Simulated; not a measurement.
**H₃S+ (singlet): one geometry, many settings at distance S1–H2 = 1.231 Å**

Aim: run H₃S+ (singlet) at one geometry under a spread of methods and options, and see what each costs and gives.

The runs use an electronic-structure code, Gaussian basis; the settings change from run to run.

13 further runs of the same task are left out: 12 that didn't finish, 1 set aside as unsound or not needed.

**1. The system**

The geometry derives from a PBE0/def2-TZVP stationary point (not a proven minimum). One bond is set to the value named and the two fragments are kept rigid.

4 atoms, charge 1, spin multiplicity 1.

Atoms are counted from 1 here; the program's logs count them from 0.

Bond lengths: S1–H2 1.231 Å, S1–H3 1.357 Å, S1–H4 1.357 Å. Angles: H2–S1–H3 94.1°, H2–S1–H4 94.1°, H3–S1–H4 94.1°.

**2. HF/def2-SVP**

File in.yaml:

```yaml
crystal:
  periodic: [false, false, false]
  atoms:
    - {symbol: S, position_ang: [0.003422, 0.000039, -0.060504]}
    - {symbol: H, position_ang: [1.040216, 0.011063, 0.603045]}
    - {symbol: H, position_ang: [-0.585126, 0.987494, 0.660909]}
    - {symbol: H, position_ang: [-0.563945, -0.999794, 0.660829]}
basis:
  gaussian: {orbitals: def2-SVP}
total_charge: 1
magnetization: {spin_polarized: true, initial_magnetization: 0}
hamiltonian: {xc: hf}
output: {forces: true, orbitals: {seedname: orbitals}}
```

On the command line:

```console
$ dft run in.yaml --threads 1 --pin off --events-out ev --progress --plain --max-ram 2393MiB
```

Output:

```text
Functional definition: HF
  name "HF"
  cite "Fock, Z. Phys. 61, 126 (1930) doi:10.1007/BF01340294"
  parent pbe
  exchange = exact_x
  correlation = 0
316 factors; integrals over basis functions are off by at most 1.2e-3 eV
mean field evaluation 1: about -10852.0845 eV, gradient 1.0e1 eV
mean field evaluation 2: about -10852.0870 eV, gradient 1.0e1 eV
mean field evaluation 4: about -10852.9425 eV, gradient 9.3e-1 eV
mean field evaluation 8: about -10852.9537 eV, gradient 7.1e-6 eV
mean field -10852.95370292 eV, -398.8386921860 hartree, gradient 3.5e-5 eV, S^2 0.000000; 0 other end points of the search recorded, 0 dependent functions left out
the calculation of the forces begins
reference -10852.95370292 eV, -398.8386921860 hartree; 9, 9 occupied and 24, 24 virtual orbitals, 316 factors
Total energy: -10852.95370292 eV, -398.8386921860 hartree
Atom 0 at     0.003422     0.000039    -0.060504 Å, force    -3.944815    -0.041989    -1.404989 eV/Å
Atom 1 at     1.040216     0.011063     0.603045 Å, force     3.837020     0.040811     2.127779 eV/Å
Atom 2 at    -0.585126     0.987494     0.660909 Å, force     0.055159    -0.117803    -0.361400 eV/Å
Atom 3 at    -0.563945    -0.999794     0.660829 Å, force     0.052636     0.118981    -0.361390 eV/Å
Dipole moment:    -0.027999    -0.000313     0.369350 e Å
```

It took 0.94 s on 1 thread of AMD EPYC, shared host.

From the report: ⟨S²⟩ of the determinant 0.000 (pure singlet: 0.00).

**3. BCCD(T) on RHF/6-31G***

in.yaml: that of step 2 with these lines changed.

```diff
@@ -8,6 +8,5 @@
 basis:
-  gaussian: {orbitals: def2-SVP}
+  gaussian: {orbitals: "6-31G*"}
 total_charge: 1
-magnetization: {spin_polarized: true, initial_magnetization: 0}
-hamiltonian: {xc: hf}
-output: {forces: true, orbitals: {seedname: orbitals}}
+magnetization: {spin_polarized: false}
+correlation: {method: bccd_t, electrons: valence}
```

The command is unchanged.

Output:

```text
Functional definition: HF
  name "HF"
  cite "Fock, Z. Phys. 61, 126 (1930) doi:10.1007/BF01340294"
  parent pbe
  exchange = exact_x
  correlation = 0
262 factors; integrals over basis functions are off by at most 6.1e-4 eV
mean field evaluation 1: about -10854.6404 eV, gradient 1.5e1 eV
mean field evaluation 2: about -10854.6445 eV, gradient 1.5e1 eV
mean field evaluation 4: about -10855.5317 eV, gradient 1.2e0 eV
mean field evaluation 8: about -10855.5407 eV, gradient 2.0e-4 eV
mean field evaluation 16: about -10855.5407 eV, gradient 1.3e-6 eV
mean field -10855.54067102 eV, -398.9337615101 hartree, gradient 1.3e-6 eV, S^2 0.000000; 0 other end points of the search recorded, 0 dependent functions left out
5 core orbitals not correlated: weight in the atoms' cores, before any rotation towards them, 1.000 or more for the frozen orbitals, at most 0.000 for the correlated occupied ones
reference -10855.54067102 eV, -398.9337615101 hartree; 4, 4 occupied and 16, 16 virtual orbitals, 262 factors
second order -3.27306380 eV of doubles, -0.00000000 eV of singles
cycle   1  -3.76854805 eV  change   -5.0e-1 eV  update   4.8e-2
cycle   2  -3.93477166 eV  change   -1.7e-1 eV  update   1.7e-2
cycle   3  -3.94750429 eV  change   -1.3e-2 eV  update   3.9e-3
cycle   4  -3.94663904 eV  change    8.7e-4 eV  update   1.1e-3
cycle   5  -3.94658694 eV  change    5.2e-5 eV  update   3.3e-4
cycle   6  -3.94648865 eV  change    9.8e-5 eV  update   7.1e-5
cycle   7  -3.94650522 eV  change   -1.7e-5 eV  update   1.5e-5
cycle   8  -3.94650391 eV  change    1.3e-6 eV  update   4.1e-6
perturbative correction -0.07924006 eV, -0.0029120187 hartree
Total energy: -10859.56641499 eV, -399.0817048725 hartree
```

Wall time 1.2 s (1 thread of AMD EPYC, shared host).

From the report: correlation -4.0257 eV; largest double amplitude 0.06.

**4. BCCD(T) on UHF/6-31++G****

in.yaml: that of step 3 with these lines changed.

```diff
@@ -8,5 +8,8 @@
 basis:
-  gaussian: {orbitals: "6-31G*"}
+  gaussian: {orbitals: "6-31++G**"}
 total_charge: 1
-magnetization: {spin_polarized: false}
-correlation: {method: bccd_t, electrons: valence}
+magnetization: {spin_polarized: true, initial_magnetization: 0}
+correlation: {method: bccd_t, electrons: all}
+accuracy: high
+scf: {lower_state_search: off}
+output: {forces: true}
```

Launched as before.

Output:

```text
Functional definition: HF
  name "HF"
  cite "Fock, Z. Phys. 61, 126 (1930) doi:10.1007/BF01340294"
  parent pbe
  exchange = exact_x
  correlation = 0
these checks for a lower state are left out or cut short: starts, cluster_reference, orbital_swaps, neighbouring_geometries, increment
807 factors; integrals over basis functions are off by at most 3.7e-9 eV
mean field evaluation 1: about -10854.8041 eV, gradient 1.2e1 eV
mean field evaluation 2: about -10854.8181 eV, gradient 1.2e1 eV
mean field evaluation 4: about -10855.8440 eV, gradient 9.7e-1 eV
mean field evaluation 8: about -10855.8562 eV, gradient 2.0e-4 eV
mean field -10855.85620350 eV, -398.9453571151 hartree, gradient 9.7e-9 eV, S^2 0.000000; 0 other end points of the search recorded, 0 dependent functions left out
reference -10855.85620350 eV, -398.9453571151 hartree; 9, 9 occupied and 32, 32 virtual orbitals, 807 factors
second order -4.14375100 eV of doubles, -0.00000000 eV of singles
cycle   1  -4.62966013 eV  change   -4.9e-1 eV  update   4.5e-2
cycle   2  -4.78933059 eV  change   -1.6e-1 eV  update   1.5e-2
cycle   3  -4.79557972 eV  change   -6.2e-3 eV  update   3.4e-3
cycle   4  -4.79516132 eV  change    4.2e-4 eV  update   9.0e-4
cycle   5  -4.79490091 eV  change    2.6e-4 eV  update   3.0e-4
cycle   6  -4.79485312 eV  change    4.8e-5 eV  update   6.9e-5
cycle   7  -4.79486683 eV  change   -1.4e-5 eV  update   1.4e-5
cycle   8  -4.79486239 eV  change    4.4e-6 eV  update   3.9e-6
cycle   9  -4.79486260 eV  change   -2.1e-7 eV  update   9.8e-7
cycle  10  -4.79486298 eV  change   -3.8e-7 eV  update   2.8e-7
cycle  11  -4.79486292 eV  change    5.5e-8 eV  update   8.0e-8
cycle  12  -4.79486294 eV  change   -1.9e-8 eV  update   2.8e-8
cycle  13  -4.79486294 eV  change   -1.2e-9 eV  update   1.4e-8
cycle  14  -4.79486260 eV  change    3.4e-7 eV  update   6.8e-8
cycle  15  -4.79486256 eV  change    4.0e-8 eV  update   1.8e-8
cycle  16  -4.79486256 eV  change    5.7e-9 eV  update   4.3e-9
cycle  17  -4.79486256 eV  change   4.5e-10 eV  update   1.1e-9
perturbative correction -0.10235526 eV, -0.0037614865 hartree
the calculation of the forces begins
Total energy: -10860.75342132 eV, -399.1253265504 hartree
Atom 0 at     0.003422     0.000039    -0.060504 Å, force    -3.771512    -0.040135    -1.561768 eV/Å
Atom 1 at     1.040216     0.011063     0.603045 Å, force     3.589913     0.038177     2.115322 eV/Å
Atom 2 at    -0.585126     0.987494     0.660909 Å, force     0.092717    -0.178872    -0.276784 eV/Å
Atom 3 at    -0.563945    -0.999794     0.660829 Å, force     0.088883     0.180830    -0.276770 eV/Å
Dipole moment:    -0.021089    -0.000239     0.343852 e Å
Checks for a lower state left out: starts, cluster_reference, orbital_swaps, neighbouring_geometries, increment
```

Run time: 37 s. Hardware: 1 thread of AMD EPYC, shared host; peak memory 0.34 GiB.

From the report: ⟨S²⟩ of the determinant 0.000 (pure singlet: 0.00); correlation -4.8972 eV; largest double amplitude 0.04.

**5. CCSDT(Q)/B on UHF/def2-SVP**

in.yaml: that of step 4 with these lines changed.

```diff
@@ -8,8 +8,5 @@
 basis:
-  gaussian: {orbitals: "6-31++G**"}
+  gaussian: {orbitals: def2-SVP}
 total_charge: 1
 magnetization: {spin_polarized: true, initial_magnetization: 0}
-correlation: {method: bccd_t, electrons: all}
-accuracy: high
-scf: {lower_state_search: off}
-output: {forces: true}
+correlation: {method: ccsdt_q_b, electrons: valence, diis_vectors: 2}
```

The command is unchanged.

Output:

```text
Functional definition: HF
  name "HF"
  cite "Fock, Z. Phys. 61, 126 (1930) doi:10.1007/BF01340294"
  parent pbe
  exchange = exact_x
  correlation = 0
567 factors; integrals over basis functions are off by at most 2.4e-7 eV
mean field evaluation 1: about -10852.0856 eV, gradient 1.0e1 eV
mean field evaluation 2: about -10852.0873 eV, gradient 1.0e1 eV
mean field evaluation 4: about -10852.9426 eV, gradient 9.3e-1 eV
mean field evaluation 8: about -10852.9537 eV, gradient 1.8e-6 eV
mean field evaluation 16: about -10852.9535 eV, gradient 1.3e-1 eV
mean field -10852.95372004 eV, -398.8386928151 hartree, gradient 1.2e-6 eV, S^2 0.000000; 0 other end points of the search recorded, 0 dependent functions left out
5 core orbitals not correlated: weight in the atoms' cores, before any rotation towards them, 1.000 or more for the frozen orbitals, at most 0.000 for the correlated occupied ones
reference -10852.95372004 eV, -398.8386928151 hartree; 4, 4 occupied and 24, 24 virtual orbitals, 567 factors
second order -3.97057443 eV of doubles, -0.00000000 eV of singles
cycle   1  -4.49694941 eV  change   -5.3e-1 eV  update   5.3e-2
cycle   2  -4.76759746 eV  change   -2.7e-1 eV  update   2.0e-2
cycle   3  -4.78836061 eV  change   -2.1e-2 eV  update   5.3e-3
cycle   4  -4.79104910 eV  change   -2.7e-3 eV  update   1.8e-3
cycle   5  -4.78912305 eV  change    1.9e-3 eV  update   6.7e-4
cycle   6  -4.78823096 eV  change    8.9e-4 eV  update   2.3e-4
cycle   7  -4.78772502 eV  change    5.1e-4 eV  update   9.3e-5
cycle   8  -4.78771855 eV  change    6.5e-6 eV  update   2.8e-5
cycle   9  -4.78768608 eV  change    3.2e-5 eV  update   1.3e-5
cycle  10  -4.78768234 eV  change    3.7e-6 eV  update   5.3e-6
cycle  11  -4.78768035 eV  change    2.0e-6 eV  update   2.3e-6
cycle  12  -4.78768055 eV  change   -2.0e-7 eV  update   1.1e-6
cycle  13  -4.78768026 eV  change    2.9e-7 eV  update   3.4e-7
perturbative correction -0.00457903 eV, -0.0001682763 hartree
Total energy: -10857.74597932 eV, -399.0148050955 hartree
```

Run time: 14 s. Hardware: 1 thread of AMD EPYC, shared host.

From the report: ⟨S²⟩ of the determinant 0.000 (pure singlet: 0.00); correlation -4.7923 eV; T1 0.008; largest double amplitude 0.06.

**6. CCSD on RHF/pcseg-2**

in.yaml: that of step 5 with these lines changed.

```diff
@@ -8,5 +8,7 @@
 basis:
-  gaussian: {orbitals: def2-SVP}
+  gaussian: {orbitals: pcseg-2}
 total_charge: 1
-magnetization: {spin_polarized: true, initial_magnetization: 0}
-correlation: {method: ccsdt_q_b, electrons: valence, diis_vectors: 2}
+magnetization: {spin_polarized: false}
+correlation: {method: ccsd, electrons: valence, diis_vectors: 12}
+accuracy: high
+output: {forces: true}
```

Launched as before.

Output:

```text
Functional definition: HF
  name "HF"
  cite "Fock, Z. Phys. 61, 126 (1930) doi:10.1007/BF01340294"
  parent pbe
  exchange = exact_x
  correlation = 0
1322 factors; integrals over basis functions are off by at most 3.6e-9 eV
mean field evaluation 1: about -10855.7967 eV, gradient 1.7e1 eV
mean field evaluation 2: about -10855.7923 eV, gradient 1.7e1 eV
mean field evaluation 4: about -10856.8226 eV, gradient 1.7e0 eV
mean field evaluation 8: about -10856.8447 eV, gradient 4.4e-2 eV
mean field evaluation 16: about -10856.7344 eV, gradient 5.9e0 eV
mean field -10856.84475283 eV, -398.9816856330 hartree, gradient 5.7e-8 eV, S^2 0.000000; 0 other end points of the search recorded, 0 dependent functions left out
5 core orbitals not correlated: weight in the atoms' cores, before any rotation towards them, 1.000 or more for the frozen orbitals, at most 0.000 for the correlated occupied ones
reference -10856.84475283 eV, -398.9816856330 hartree; 4, 4 occupied and 67, 67 virtual orbitals, 1322 factors
second order -4.94790485 eV of doubles, -0.00000000 eV of singles
cycle   1  -5.49234394 eV  change   -5.4e-1 eV  update   4.9e-2
cycle   2  -5.67897936 eV  change   -1.9e-1 eV  update   1.6e-2
cycle   3  -5.68621952 eV  change   -7.2e-3 eV  update   3.7e-3
cycle   4  -5.68513241 eV  change    1.1e-3 eV  update   1.1e-3
cycle   5  -5.68485567 eV  change    2.8e-4 eV  update   2.9e-4
cycle   6  -5.68490236 eV  change   -4.7e-5 eV  update   7.7e-5
cycle   7  -5.68489897 eV  change    3.4e-6 eV  update   2.1e-5
cycle   8  -5.68489832 eV  change    6.5e-7 eV  update   5.8e-6
cycle   9  -5.68489721 eV  change    1.1e-6 eV  update   1.6e-6
cycle  10  -5.68489800 eV  change   -7.8e-7 eV  update   4.3e-7
cycle  11  -5.68489805 eV  change   -5.0e-8 eV  update   1.2e-7
cycle  12  -5.68489800 eV  change    5.1e-8 eV  update   4.1e-8
cycle  13  -5.68489799 eV  change    5.4e-9 eV  update   1.9e-8
cycle  14  -5.68489799 eV  change   -3.9e-9 eV  update   1.5e-8
cycle  15  -5.68489783 eV  change    1.6e-7 eV  update   1.1e-7
cycle  16  -5.68489785 eV  change   -1.5e-8 eV  update   3.3e-8
cycle  17  -5.68489785 eV  change   -6.9e-9 eV  update   7.9e-9
cycle  18  -5.68489785 eV  change   6.1e-10 eV  update   2.0e-9
cycle  19  -5.68489785 eV  change   3.8e-10 eV  update  6.8e-10
the calculation of the forces begins
Total energy: -10862.52965069 eV, -399.1906017757 hartree
Atom 0 at     0.003422     0.000039    -0.060504 Å, force    -3.631091    -0.038628    -1.823085 eV/Å
Atom 1 at     1.040216     0.011063     0.603045 Å, force     3.476639     0.036969     2.150178 eV/Å
Atom 2 at    -0.585126     0.987494     0.660909 Å, force     0.078961    -0.161976    -0.163553 eV/Å
Atom 3 at    -0.563945    -0.999794     0.660829 Å, force     0.075491     0.163635    -0.163540 eV/Å
Dipole moment:    -0.025852    -0.000288     0.312240 e Å
```

Wall time 25 s (1 thread of AMD EPYC, shared host); peak memory 0.38 GiB.

From the report: correlation -5.6849 eV; T1 0.010; largest double amplitude 0.05.

**7. The runs in one table**

```tsv
level	correlated	functions	energy (eV)	time
HF/def2-SVP		33	-10852.9537	0.94 s
BCCD(T) on RHF/6-31G*	valence	25	-10859.5664	1.2 s
BCCD(T) on UHF/6-31++G**	all	41	-10860.7534	37 s
CCSDT(Q)/B on UHF/def2-SVP	valence	33	-10857.7460	14 s
CCSD on RHF/pcseg-2	valence	76	-10862.5297	25 s
```

**8. Summary of results**

| quantity | value |
| --- | --- |
| runs | 5 |
| quickest | HF/def2-SVP, 0.94 s |
| slowest | BCCD(T) on UHF/6-31++G**, 37 s |

What this shows: Total energies in different bases, with other cores or another treatment of relativity can't be set against each other. BCCD(T) on UHF/6-31++G** took 39 times as long as HF/def2-SVP; the jobs differ in more than the method.
